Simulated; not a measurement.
# Property card for Al

Al (fcc (Cu type), Fm-3m), a = b = c = 4.0143 Å, α = β = γ = 90.00°; the cell used has 1 atom.

Space group Fm-3m (No. 225), fcc (Cu type); conventional cell a = b = c = 4.014 Å, α = β = γ = 90.00°.

Method: DFT-PBEsol with PAW potentials. Geometry: relaxed at this level of theory. Other levels are named where they apply.

### Cell and energy

```json
{
 "volume_per_atom": "16.17 Å³",
 "density": "2.77 g/cm³"
}
```

### Electronic structure

```json
{
  "electronic_character": "metallic (no gap)",
  "Density of states at the Fermi level": "0.38 states/eV per atom (mean over ±0.08 eV)"
}
```

### Mechanics

```json
{
 "Bulk modulus (Birch–Murnaghan fit)": "824 kbar",
 "Pressure derivative B′": "4.6",
 "Elastic constants (relaxed ions, GPa)": "C11 = 119, C12 = 64.1, C44 = 36.6",
 "mechanical_stability": "stable (all eigenvalues of C positive)",
 "hill_bulk_and_shear_moduli": "82.4 and 32.7 GPa",
 "Young's modulus": "86.6 GPa",
 "Poisson's ratio": "0.32",
 "debye_temperature_from_the_elastic_constants": "453 K"
}
```

Measured values beside these (the calculation is for a static lattice, so differences also hold thermal and zero-point effects unless the basis says static lattice):

| quantity | measured | PBEsol | basis and source |
|---|---|---|---|
| a (Å) | 4.018 | 4.014 | static lattice; 0 K; static lattice: zero-point anharmonic expansion removed; as given in Daniel Mejia-Rodriguez, S. B. Trickey, Physical review. B. (2018), arXiv:1807.09216 |
| B₀ (GPa) | 80.8 | 82.4 | static lattice; 0 K; corrected for temperature and zero-point phonon effects; as given in H. Levämäki, M. P. J. Punkkinen, K. Kokko et al., Physical Review B (2014), arXiv:1402.3671 |
| C11 (GPa) | 114 | 119 | 0 K or low temperature; 0 K; low-temperature values given for 0 K; zero-point effects included; as given in Changle Li, Song Lu, Levente Vitos, Scripta Materialia (2021), arXiv:2102.01972 |
| C12 (GPa) | 61.9 | 64.1 | 0 K or low temperature; 0 K; low-temperature values given for 0 K; zero-point effects included; as given in Changle Li, Song Lu, Levente Vitos, Scripta Materialia (2021), arXiv:2102.01972 |
| C44 (GPa) | 31.6 | 36.6 | 0 K or low temperature; 0 K; low-temperature values given for 0 K; zero-point effects included; as given in Changle Li, Song Lu, Levente Vitos, Scripta Materialia (2021), arXiv:2102.01972 |

Symmetry was held in the PBEsol relaxation. As this level gives no gap, shear constants depend on the k-mesh and smearing (Fermi–Dirac, 0.1 eV here).

Potentials: the later of the program's two PAW sets.
